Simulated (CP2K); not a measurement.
**C3H4 (propyne) at PBE/DZVP-MOLOPT-SR-GTH (core potential)**

Aim: the vertical ionisation energy of C3H4 (propyne) at PBE/DZVP-MOLOPT-SR-GTH (core potential), from 2 runs. 

Program for the calculation: CP2K 2026.2.

1 further run of the same task is left out (it didn't finish).

**Experimental background.**

NIST CCCBDB quotes, for the gas: dipole moment 0.78 D.

How close the calculation comes is told below.

**1. The molecule**

The species is C3H4 (7 atoms), meant as a singlet with charge 0. As SMILES, `C#CC`. The coordinates come from a PBE0-D4/def2-TZVP relaxation.

Bond lengths: C1–C2 1.200 Å, C2–C3 1.449 Å, C1–H4 1.064 Å, C3–H5 1.093 Å, C3–H6 1.093 Å, C3–H7 1.093 Å. Angles: C1–C2–C3 180.0°, C2–C1–H4 180.0°, C2–C3–H5 110.9°, C2–C3–H6 110.9°, C2–C3–H7 110.9°, H5–C3–H6 108.0°, H5–C3–H7 108.0°, H6–C3–H7 108.0°.

**2. The energy at PBE/DZVP-MOLOPT-SR-GTH (core potential)**

Input file job.inp:

```
&force_eval
  method QUICKSTEP
  &dft
    basis_set_file_name BASIS_MOLOPT
    potential_file_name GTH_POTENTIALS
    &qs
      method GPW
      eps_default 1.0E-10
    &end qs
    &mgrid
      cutoff 400
      rel_cutoff 50
      ngrids 4
    &end mgrid
    &poisson
      periodic NONE
      poisson_solver MULTIPOLE
    &end poisson
    &scf
      scf_guess ATOMIC
      eps_scf 1.0E-06
      max_scf 100
      added_mos 10
      &diagonalization
        algorithm STANDARD
      &end diagonalization
      &mixing
        method DIRECT_P_MIXING
        alpha 0.4
      &end mixing
    &end scf
    &xc
      &xc_functional PBE
      &end xc_functional
    &end xc
    &print
      &moments
        periodic F
        reference COM
        max_moment 1
      &end moments
      &mo ON
        energies T
        occupation_numbers T
        ndigits 6
        &each
          qs_scf 0
        &end each
        add_last NUMERIC
      &end mo
      &hirshfeld OFF
      &end hirshfeld
    &end print
  &end dft
  &subsys
    &cell
      abc 10.7 9.2 9.6
      periodic NONE
    &end cell
    &coord
      C     -1.347190    -0.669570    -0.791960
      C     -0.396330    -0.196990    -0.233110
      C      0.752130     0.373790     0.442180
      H     -2.190260    -1.088470    -1.287720
      H      1.261230     1.096880    -0.199350
      H      0.449670     0.887820     1.357540
      H      1.470770    -0.403460     0.712420
    &end coord
    &topology
      &center_coordinates
      &end center_coordinates
    &end topology
    &kind C
      basis_set DZVP-MOLOPT-SR-GTH-q4
      potential GTH-PBE-q4
    &end kind
    &kind H
      basis_set DZVP-MOLOPT-SR-GTH-q1
      potential GTH-PBE-q1
    &end kind
  &end subsys
&end force_eval
&global
  project job
  run_type ENERGY
  print_level MEDIUM
&end global
```

Launch:

```console
$ OMP_NUM_THREADS=1 cp2k.psmp job.inp > job.out
```

Standard output:

```text
CP2K| version string:                                       CP2K version 2026.2
[...]
 GLOBAL| Method name                                                        CP2K
[...]
 GLOBAL| Run type                                                         ENERGY
[...]
 DFT| Spin restricted Kohn-Sham (RKS) calculation                            RKS
 DFT| Multiplicity                                                             1
[...]
 DFT| Charge                                                                   0
[...]
 FUNCTIONAL| PBE:
 QS| Method:                                                                 GPW
[...]
 QS| Density cutoff [a.u.]:                                                200.0
[...]
 QS| Relative density cutoff [a.u.]:                                        25.0
[...]
                             - Atoms:                                          7
[...]
                             - Spherical basis functions:                     59
[...]
 Number of electrons:                                                         16
[...]
     1 P_Mix/Diag. 0.40E+00    1.2     0.92499952       -18.5064477871 -1.85E+01
[...]
    13 DIIS/Diag.  0.58E-06    1.2     0.00000038       -19.3646371372 -4.30E-12
  *** SCF run converged in    13 steps ***
[...]
  Overlap energy of the core charge distribution:               0.00001686559322
  Self energy of the core charge distribution:                -45.64691961577320
  Core Hamiltonian energy:                                     14.45741391539543
  Hartree energy:                                              18.41788737645992
  Exchange-correlation energy:                                 -6.59303567889844
  Total energy:                                               -19.36463713722306
[...]
                     Mulliken Population Analysis
 #  Atom  Element  Kind  Atomic population                           Net charge
       1     C        1          4.038625                             -0.038625
       2     C        1          3.934559                              0.065441
       3     C        1          4.329998                             -0.329998
       4     H        2          0.983192                              0.016808
       5     H        2          0.904566                              0.095434
       6     H        2          0.904458                              0.095542
       7     H        2          0.904602                              0.095398
 # Total charge                             16.000000                 -0.000000
[...]
  Dipole moment [Debye]
    X=  0.5825214E+00 Y=  0.2906397E+00 Z=  0.3441089E+00  Total=      0.7363515
 ENERGY| Total FORCE_EVAL ( QS ) energy [hartree]            -19.364637137223063
[...]
```

Wall time 17 s (1 thread of Arm Neoverse V1, shared host); peak memory 0.79 GiB.

**3. The doublet cation at the same level**

Input file molecule.xyz:

```xyz
7

C     -1.347190    -0.669570    -0.791960
C     -0.396330    -0.196990    -0.233110
C      0.752130     0.373790     0.442180
H     -2.190260    -1.088470    -1.287720
H      1.261230     1.096880    -0.199350
H      0.449670     0.887820     1.357540
H      1.470770    -0.403460     0.712420
```

Input file gas.inp:

```
&GLOBAL
  PROJECT_NAME gas
  RUN_TYPE ENERGY
  PRINT_LEVEL MEDIUM
&END

&FORCE_EVAL
  METHOD Quickstep
  &DFT
    BASIS_SET_FILE_NAME BASIS_MOLOPT
    POTENTIAL_FILE_NAME GTH_POTENTIALS
    CHARGE 1
    MULTIPLICITY 2
    UKS T
    &QS
      METHOD GPW
      EPS_DEFAULT 1.0E-10
    &END
    &MGRID
      CUTOFF 400
      REL_CUTOFF 50
      NGRIDS 4
    &END
    &POISSON
      PERIODIC NONE
      POISSON_SOLVER MULTIPOLE
    &END
    &SCF
      SCF_GUESS ATOMIC
      EPS_SCF 1.0E-06
      MAX_SCF 40
      &OT
        MINIMIZER CG
        PRECONDITIONER FULL_SINGLE_INVERSE
        LINESEARCH 3PNT
      &END
      &OUTER_SCF
        EPS_SCF 1.0E-06
        MAX_SCF 10
      &END
    &END
    &XC
      &XC_FUNCTIONAL PBE
      &END
    &END
    &PRINT
      &MOMENTS
        PERIODIC F
        REFERENCE COM
        MAX_MOMENT 1
      &END
      &MO_CUBES
        NLUMO 1
        NHOMO -1
        WRITE_CUBE F
      &END
      &HIRSHFELD OFF
      &END
    &END
  &END
  &SUBSYS
    &CELL
      ABC 10.7 9.2 9.6
      PERIODIC NONE
    &END
    &TOPOLOGY
      COORD_FILE_NAME molecule.xyz
      COORD_FILE_FORMAT XYZ
      &CENTER_COORDINATES
      &END
    &END
    &KIND C
      BASIS_SET DZVP-MOLOPT-SR-GTH-q4
      POTENTIAL GTH-PBE-q4
    &END
    &KIND H
      BASIS_SET DZVP-MOLOPT-SR-GTH-q1
      POTENTIAL GTH-PBE-q1
    &END
  &END
&END
```

Launch:

```console
$ OMP_NUM_THREADS=1 cp2k.psmp -i gas.inp > gas.out 2>&1
```

Standard output:

```text
CP2K| version string:                                       CP2K version 2026.2
[...]
 GLOBAL| Method name                                                        CP2K
[...]
 GLOBAL| Run type                                                         ENERGY
[...]
 DFT| Spin unrestricted (spin-polarized) Kohn-Sham calculation               UKS
 DFT| Multiplicity                                                             2
[...]
 DFT| Charge                                                                   1
[...]
 FUNCTIONAL| PBE:
 QS| Method:                                                                 GPW
[...]
 QS| Density cutoff [a.u.]:                                                200.0
[...]
 QS| Relative density cutoff [a.u.]:                                        25.0
[...]
                             - Atoms:                                          7
[...]
                             - Spherical basis functions:                     59
[...]
 Number of electrons:                                                          8
[...]
     1 OT CG       0.64E-01    1.9     0.09764895       -17.6562924452 -1.77E+01
[...]
    17 OT CG       0.26E+00    2.0     0.00000088       -18.9909211114 -2.93E-10
  *** SCF run converged in    17 steps ***
[...]
  Overlap energy of the core charge distribution:               0.00001686559322
  Self energy of the core charge distribution:                -45.64691961577320
  Core Hamiltonian energy:                                     14.10981759054441
  Hartree energy:                                              18.80268995760719
  Exchange-correlation energy:                                 -6.25652590941728
  Total energy:                                               -18.99092111144567
[...]
                     Mulliken Population Analysis
 #  Atom  Element  Kind  Atomic population (alpha,beta) Net charge  Spin moment
       1     C        1         2.122995     1.577271     0.299734     0.545725
       2     C        1         2.002237     1.661446     0.336317     0.340791
       3     C        1         2.103528     2.065727    -0.169255     0.037801
       4     H        2         0.449085     0.463963     0.086952    -0.014878
       5     H        2         0.435638     0.418780     0.145582     0.016858
       6     H        2         0.452983     0.390474     0.156544     0.062509
       7     H        2         0.433534     0.422340     0.144126     0.011194
 # Total charge and spin        8.000000     7.000000     1.000000     1.000000
[...]
  Dipole moment [Debye]
    X= -0.4341643E+00 Y= -0.1344608E+00 Z= -0.1486964E+00  Total=      0.4782144
[...]
 HOMO - LUMO gap [eV] :    0.566655
 ENERGY| Total FORCE_EVAL ( QS ) energy [hartree]            -18.990921111445669
[...]
```

Run time: 7 min. Hardware: 1 thread of Arm Neoverse V1, shared host; peak memory 1 GiB.

**4. What came out**

At PBE/DZVP-MOLOPT-SR-GTH (core potential):

| quantity | value |
| --- | --- |
| singlet C3H4: total energy | -19.36464 Eh |
| singlet C3H4: dipole moment | 0.74 D |
| singlet C3H4: HOMO energy | -6.30 eV |
| singlet C3H4: LUMO energy | 0.63 eV |
| singlet C3H4: HOMO–LUMO gap | 6.93 eV |
| doublet cation: total energy | -18.99092 Eh |
| doublet cation: HOMO energy (highest over α and β) | -14.48 eV |
| doublet cation: LUMO energy (lowest over α and β) | -13.91 eV |
| doublet cation: ⟨S²⟩ | 0.752 |
| vertical ionisation energy (to the doublet cation) | 10.169 eV |

In words: The vertical ionisation energy comes to 10.17 eV (235 kcal/mol). −ε(HOMO) before ionisation, 6.30 eV, is 3.87 eV below this ionisation energy. At PBE/DZVP-MOLOPT-SR-GTH: The measured dipole moment is 0.78 D (NIST CCCBDB); the computed value is 0.04 D (6 %) too low.
